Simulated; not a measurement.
Cubic ReO3, treated with PBEsol+SOC (plane waves, PAW).

Run with plane-wave cutoff 520 eV, 14×14×14 k mesh, Fermi–Dirac smearing 0.05 eV, PAW data made under PBE.

Equation-of-state points:

| V (Å³/atom) | E − E_lowest (meV/atom) |
|---|---|
| 12.358 | 42.73 |
| 12.621 | 18.26 |
| 12.884 | 4.39 |
| 13.147 | 0.00 |
| 13.410 | 4.08 |
| 13.673 | 15.73 |
| 13.936 | 34.14 |

### Question
Fit the third-order Birch–Murnaghan equation and give B0 and B′.

### Answer
V0 = 13.147 Å³/atom, B0 = 258 GPa, B′ = 4.6 (fit to the energies at full precision).

Measured, for comparison: equilibrium volume per atom 13.18 Å³/atom (12 K, zero-point motion not removed; as tabulated in Božin et al. (2012), arXiv:1206.7116). Computed (rounded) less measured: equilibrium volume per atom -0.2 %.

Static lattice: no zero-point or thermal effects.

The program is a code for electronic structure.
